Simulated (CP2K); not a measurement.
**CH3N (methanimine) at AM1**

What is the energy change on altering one bond length of CH3N (methanimine) at AM1? 

Program for the calculation: CP2K 2026.2.

3 further runs of the same task are left out: 3 that didn't finish.

**Measured values to compare with.**

From NIST CCCBDB, for the gas: dipole moment 2 D.

The runs below are set against these values where they give the same quantity.

## Step 1: Starting point

CH3N has 5 atoms, charge 0, and is taken as a singlet. SMILES: `C=N`. The shape is that of a PBE0-D4/def2-TZVP optimisation.

Bond lengths: C1–N2 1.261 Å, C1–H3 1.096 Å, C1–H4 1.092 Å, N2–H5 1.021 Å. Angles: C1–N2–H5 111.0°, N2–C1–H3 124.9°, N2–C1–H4 118.8°, H3–C1–H4 116.3°.

## Step 2: The energy at AM1

The input, run.inp:

```
&GLOBAL
    PROJECT run
    RUN_TYPE ENERGY
    PRINT_LEVEL MEDIUM
&END GLOBAL

&FORCE_EVAL
    METHOD QUICKSTEP
    &DFT
        &QS
            METHOD AM1
            EPS_DEFAULT 1.0E-10
            &SE
                &COULOMB
                    CUTOFF [angstrom] 50
                    RC_RANGE [angstrom] 0
                &END COULOMB
                &EXCHANGE
                    CUTOFF [angstrom] 50
                    RC_RANGE [angstrom] 0
                &END EXCHANGE
            &END SE
        &END QS
        &POISSON
            PERIODIC NONE
            POISSON_SOLVER ANALYTIC
        &END POISSON
        ! self-consistent field
        &SCF
            SCF_GUESS ATOMIC
            EPS_SCF 1.0E-06
            MAX_SCF 100
            ADDED_MOS 2
            &DIAGONALIZATION
                ALGORITHM STANDARD
            &END DIAGONALIZATION
            &MIXING
                METHOD DIRECT_P_MIXING
                ALPHA 0.4
            &END MIXING
        &END SCF
        ! extra output
        &PRINT
            &MOMENTS
                PERIODIC F
                REFERENCE COM
                MAX_MOMENT 1
            &END MOMENTS
            &MO ON
                ENERGIES T
                OCCUPATION_NUMBERS T
                NDIGITS 6
                &EACH
                    QS_SCF 0
                &END EACH
                ADD_LAST NUMERIC
            &END MO
            &HIRSHFELD OFF
            &END HIRSHFELD
        &END PRINT
    &END DFT
    &SUBSYS
        ! vacuum box
        &CELL
            ABC 11.7 12.8 10.6
            PERIODIC NONE
        &END CELL
        &COORD
            SCALED T
            C    0.51677778   0.46461328   0.49807547
            N    0.57322222   0.54592578   0.47317925
            H    0.42677778   0.46351172   0.52682075
            H    0.55905983   0.38880078   0.49107547
            H    0.52394872   0.61119922   0.48330189
        &END COORD
    &END SUBSYS
&END FORCE_EVAL
```

Launch:

```bash
OMP_NUM_THREADS=1 cp2k.psmp -i run.inp -o run.out
```

The log of the run:

```text
CP2K| version string:                                       CP2K version 2026.2
[...]
 GLOBAL| Method name                                                        CP2K
[...]
 GLOBAL| Run type                                                         ENERGY
[...]
                             - Atoms:                                          5
[...]
                             - Spherical basis functions:                     11
[...]
 Number of electrons:                                                         12
[...]
     1 P_Mix/Diag. 0.40E+00    0.0     0.80916199       -10.2639146421 -1.03E+01
[...]
    15 DIIS/Diag.  0.24E-06    0.0     0.00000051       -13.8045552652 -3.79E-11
  *** SCF run converged in    15 steps ***
  Core-core repulsion energy [eV]:                            421.86735869143286
  Core Hamiltonian energy [eV]:                              -591.33343945007516
  Two-electron integral energy [eV]:                         -412.34994306092017
  Electronic energy [eV]:                                    -797.50841098053525
  Total energy [eV]:                                         -375.64105228910239
  Atomic reference energy [eV]:                               376.50152171736977
  Heat of formation [kcal/mol]:                                19.84289798059534
[...]
 SE_DIPOLE| Moment [Debye]          1.75855979       0.46360447      -0.53988924
 SE_DIPOLE| Derivative [a.u.]       0.00000000       0.00000000       0.00000000
 ENERGY| Total FORCE_EVAL ( QS ) energy [hartree]            -13.804555265152223
[...]
```

Wall time 0.26 s (1 thread of Arm Neoverse V1, shared host).

## Step 3: The distorted shape at the same level

The input, calc.inp:

```
&GLOBAL
   PROJECT calc
   RUN_TYPE ENERGY
   PRINT_LEVEL MEDIUM
&END

&FORCE_EVAL
   METHOD Quickstep
   &DFT
      &QS
         METHOD AM1
         EPS_DEFAULT 1.0E-10
         &SE
            &COULOMB
               CUTOFF [angstrom] 50
               RC_RANGE [angstrom] 0
            &END
            &EXCHANGE
               CUTOFF [angstrom] 50
               RC_RANGE [angstrom] 0
            &END
         &END
      &END
      &POISSON
         PERIODIC NONE
         POISSON_SOLVER ANALYTIC
      &END
      &SCF
         SCF_GUESS ATOMIC
         EPS_SCF 1.0E-06
         MAX_SCF 100
         ADDED_MOS 2
         &DIAGONALIZATION
            ALGORITHM STANDARD
         &END
         &MIXING
            METHOD DIRECT_P_MIXING
            ALPHA 0.4
         &END
      &END
      ! extra output
      &PRINT
         &MOMENTS
            PERIODIC F
            REFERENCE COM
            MAX_MOMENT 1
         &END
         &MO ON
            ENERGIES T
            OCCUPATION_NUMBERS T
            NDIGITS 6
            &EACH
               QS_SCF 0
            &END
            ADD_LAST NUMERIC
         &END
         &HIRSHFELD OFF
         &END
      &END
   &END
   &SUBSYS
      &CELL
         ABC 11.9 13.2 10.6
         PERIODIC NONE
      &END
      &COORD
         SCALED T
         C    0.50817231   0.45385962   0.50180948
         N    0.58031508   0.55636008   0.46944524
         H    0.41968492   0.45279144   0.53055476
         H    0.54974374   0.38034447   0.49480948
         H    0.53186971   0.61965553   0.47956788
      &END
   &END
&END
```

Launch:

```bash
OMP_NUM_THREADS=1 cp2k.psmp -i calc.inp -o calc.out
```

The log of the run:

```text
CP2K| version string:                                       CP2K version 2026.2
[...]
 GLOBAL| Method name                                                        CP2K
[...]
 GLOBAL| Run type                                                         ENERGY
[...]
                             - Atoms:                                          5
[...]
                             - Spherical basis functions:                     11
[...]
 Number of electrons:                                                         12
[...]
     1 P_Mix/Diag. 0.40E+00    0.0     0.72786429       -10.5196876828 -1.05E+01
[...]
    16 DIIS/Diag.  0.50E-06    0.0     0.00000094       -13.6765283570 -2.13E-11
  *** SCF run converged in    16 steps ***
  Core-core repulsion energy [eV]:                            377.28401475819868
  Core Hamiltonian energy [eV]:                              -583.13498451814894
  Two-electron integral energy [eV]:                         -332.61258637441767
  Electronic energy [eV]:                                    -749.44127770535772
  Total energy [eV]:                                         -372.15726294715904
  Atomic reference energy [eV]:                               376.50152171736977
  Heat of formation [kcal/mol]:                               100.18099510191253
[...]
 SE_DIPOLE| Moment [Debye]          2.05770975       0.88868022      -0.65616211
 SE_DIPOLE| Derivative [a.u.]       0.00000000       0.00000000       0.00000000
 ENERGY| Total FORCE_EVAL ( QS ) energy [hartree]            -13.676528356990991
[...]
```

It took 0.26 s on 1 thread of Arm Neoverse V1, shared host.

## Step 4: Results

At AM1:

```
                                                         quantity           value
                                        first shape: total energy    -13.80456 Eh
                                       first shape: dipole moment          1.90 D
                                         first shape: HOMO energy       -10.74 eV
                                         first shape: LUMO energy         1.32 eV
                                       first shape: HOMO–LUMO gap        12.05 eV
                                   first shape: heat of formation   19.8 kcal/mol
                                    distorted shape: total energy    -13.67653 Eh
                                   distorted shape: dipole moment          2.34 D
                                     distorted shape: HOMO energy        -9.82 eV
                                     distorted shape: LUMO energy        -0.33 eV
                                   distorted shape: HOMO–LUMO gap         9.49 eV
                               distorted shape: heat of formation  100.2 kcal/mol
energy change with the C1–N2 bond stretched from 1.261 to 1.639 Å        3.484 eV
```

In words: With the C1–N2 bond stretched from 1.261 to 1.639 Å the energy rises by 3.48 eV (336 kJ/mol). The first shape isn't relaxed at this level, so the change isn't measured from a minimum. Experiment gives 2.00 D for the dipole moment (NIST CCCBDB), so the computed value is 0.10 D (5 %) too low.
